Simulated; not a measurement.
A calculation on 1T (CdI2-type) TiSe₂ returned lattice constant a 3.472 Å, lattice parameter c 5.963 Å, equilibrium volume per atom 20.74 Å³/atom, formation enthalpy -1.145 eV/atom.

For reference: lattice constant a 3.536 Å (measured, temperature not stated, no zero-point or thermal correction; as tabulated in Björkman (2014), arXiv:1406.2436); lattice parameter c 5.996 Å (measured, temperature not stated, zero-point anharmonic expansion removed (computed with revB86b-DF2); no thermal correction; as tabulated in Björkman (2014), arXiv:1406.2436).

**Question.** Which level of theory produced these numbers?
A) LDA
B) PBE-D4
C) PBEsol
D) PBE

**Answer.** C, PBEsol

The others give: LDA 3.438 Å, 5.808 Å, 19.81 Å³/atom, -1.162 eV/atom; PBE-D4 3.500 Å, 5.949 Å, 21.04 Å³/atom, -1.151 eV/atom; PBE 3.539 Å, 6.728 Å, 24.37 Å³/atom, -1.126 eV/atom.

Unless a cell is named, each level is at its own relaxed cell (LDA 19.81, PBE 24.37, PBE-D4 21.04, PBEsol 20.74 Å³/atom).

Caveats: the cell comes from a level without a dispersion term, which matters for the spacing of layers, chains or molecules (LDA, PBE, PBEsol). The program's density-functional and Hartree–Fock values are scalar-relativistic unless marked +SOC, with PAW data made under PBE.
